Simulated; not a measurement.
SnS:
Space group Pnma (No. 62); a = 8.012 Å, b = 3.967 Å, c = 5.853 Å, α = 90.00°, β = 90.00°, γ = 90.00°

| atom | site | symmetry | x | y | z |
|---|---|---|---|---|---|
| Sn | 4c | .m. | 0.1091 | 0.2500 | 0.8114 |
| S | 4c | .m. | 0.1675 | 0.2500 | 0.3682 |

Relaxed with PBEsol. The unnamed program at the PBEsol level (PAW) gives no gap.

### Question
What gap does HSE06 give on the same cell (PAW)?

### Answer
0.52 eV. The hybrid was solved on a coarser mesh and at special points; its gap is the smallest among all of these. On such a mesh it can open a false gap in a semimetal.

| k | v1 PBEsol | c1 PBEsol | v1 HSE06 | c1 HSE06 |
|---|---|---|---|---|
| Γ | -0.06 | 1.12 | 0.00 | 1.59 |
| X | -0.94 | 2.08 | -1.08 | 2.72 |
| Z | -0.29 | 0.99 | (withheld) | (withheld) |
| U | -1.24 | 1.50 | (withheld) | (withheld) |
| Y | -1.04 | 0.74 | (withheld) | (withheld) |
| S | -2.02 | 2.17 | (withheld) | (withheld) |
| T | -0.44 | 0.00 | -0.46 | 0.52 |
| R | -1.63 | 1.52 | -1.82 | 2.13 |

### Question
Top valence (v1) and lowest conduction level (c1) in eV from each method's valence maximum (which need not be a listed point): supply the withheld HSE06 values.

### Answer

- Z, v1 HSE06: -0.26
- Z, c1 HSE06: 1.58
- S, v1 HSE06: -2.27
- S, c1 HSE06: 2.81
- U, v1 HSE06: -1.21
- U, c1 HSE06: 2.08
- Y, v1 HSE06: -1.14
- Y, c1 HSE06: 1.30

Cost on shared cores: the PBEsol run (SCF on a 5×10×7 mesh, then bands and DOS) about 2.7 core-minutes (a rough figure), the HSE06 run (SCF on 2×4×3, then a few points) about 4 core-minutes (a rough figure); the tasks are unlike.

The cell was relaxed with PBEsol under the symmetry of its start; of distortions, only those at the zone centre were tested. The volume moved by 38 % from the start of the relaxation. The measured gap is 1.08 eV (compiled measured gap; kind and temperature not stated; temperature not stated; as given in Manish Kothakonda, Aaron D. Kaplan, Eric B. Isaacs et al., ACS Materials Au (2022), arXiv:2208.02841), which this level misses. Scalar-relativistic: spin–orbit coupling is off unless named, which matters more the heavier the elements.

Potentials: the later of the program's two PAW sets.
